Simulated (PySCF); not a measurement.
**CH2F2 (difluoromethane) at SVWN5/aug-cc-pVDZ**

What is the vertical electron affinity of CH2F2 (difluoromethane) at SVWN5/aug-cc-pVDZ? 

The calculation is run with PySCF 2.14.0.

4 further runs of the same task are left out: 4 set aside as unsound or not needed. Runs told in other sessions of the task aren't counted.

**What was measured.**

From NIST CCCBDB, for the gas: dipole moment 1.97 D.

The results are compared with them further down.

## Step 1: The system as given

The species is CH2F2 (5 atoms), meant as a singlet with charge 0. SMILES: `FCF`. The coordinates come from a PBE0-D4/def2-TZVP relaxation.

Bond lengths: F1–C2 1.351 Å, C2–F3 1.351 Å, C2–H4 1.093 Å, C2–H5 1.094 Å. Angles: F1–C2–F3 108.6°, F1–C2–H4 108.8°, F1–C2–H5 108.8°, F3–C2–H4 108.8°, F3–C2–H5 108.8°, H4–C2–H5 113.0°.

## Step 2: The energy at SVWN5/aug-cc-pVDZ

Contents of input.py:

```python
from pyscf import gto, dft

mol = gto.M(
    atom='''
F   -1.073300   0.191200   0.698300
C    0.010100  -0.016900  -0.082300
F    1.090500  -0.179200   0.713200
H   -0.142700  -0.932900  -0.659500
H    0.165300   0.864200  -0.711100
''',
    spin=0,
    charge=0,
    verbose=3,
    max_memory=1860,
    basis='aug-cc-pvdz',
)

mf = dft.RKS(mol)
mf.xc = 'svwn'
mf.conv_tol = 1e-10
mf.grids.level = 5
mf.kernel()
if not mf.converged:
    mf = mf.newton().run(mf.mo_coeff, mf.mo_occ)

etot = mf.e_tot
print('Final energy', etot)
```

Started as:

```
$ OMP_NUM_THREADS=1 python input.py
```

Standard output:

```text
converged SCF energy = -237.379960490346
Final energy -237.3799604903463
```

Wall time 2.8 s (1 thread of AMD EPYC 9R45 (Zen 5), shared host); peak memory 0.29 GiB.

## Step 3: The doublet anion

Contents of job.py:

```python
from pyscf import gto, dft

molecule = gto.M(
    atom='''
F     -2.028243     0.361316     1.319596
C      0.019086    -0.031936    -0.155524
F      2.060746    -0.338639     1.347753
H     -0.269664    -1.762926    -1.246274
H      0.312372     1.633101    -1.343784
''',
    verbose=3,
    charge=-1,
    unit='bohr',
    max_memory=1860,
    basis='aug-cc-pvdz',
    spin=1,
)

myscf = dft.UKS(molecule, xc='svwn')
myscf.conv_tol = 1e-10
myscf.grids.level = 5
myscf.kernel()
if not myscf.converged:
    myscf = myscf.newton().run(myscf.mo_coeff, myscf.mo_occ)

etot = myscf.e_tot
print('E = %.10f Eh' % etot)
```

Started as:

```
$ OMP_NUM_THREADS=1 python job.py
```

Standard output:

```text
converged SCF energy = -237.359603865102  <S^2> = 0.75008347  2S+1 = 2.0000835
E = -237.3596038651 Eh
```

Wall time 4.8 s (1 thread of AMD EPYC 9R45 (Zen 5), shared host); peak memory 0.29 GiB.

## Step 4: What came out

At SVWN5/aug-cc-pVDZ:

| quantity | value |
| --- | --- |
| singlet CH2F2: total energy | -237.37996 Eh |
| singlet CH2F2: dipole moment | 1.83 D |
| singlet CH2F2: HOMO energy | -8.19 eV |
| singlet CH2F2: LUMO energy | -0.38 eV |
| singlet CH2F2: HOMO–LUMO gap | 7.82 eV |
| doublet anion: total energy | -237.35960 Eh |
| doublet anion: HOMO energy (highest over α and β) | 1.87 eV |
| doublet anion: LUMO energy (lowest over α and β) | 2.30 eV |
| doublet anion: ⟨S²⟩ | 0.750 |
| vertical electron affinity (to the doublet anion) | -0.554 eV |

The anion lies 0.55 eV (12.8 kcal/mol) above the neutral: the electron isn't bound at this level, and such a value depends on the basis. At SVWN5/aug-cc-pVDZ: Experiment gives 1.97 D for the dipole moment (NIST CCCBDB), so the computed value is 0.14 D (7 %) too low. Mulliken charges (doublet anion) run from -1.63 on H4 to +3.01 on C2; in a basis this large or diffuse they mean little. The HOMO (doublet anion) lies at positive energy, 1.87 eV, from the functional's self-interaction, a short basis or an electron that isn't bound; only total energies against the neutral tell.
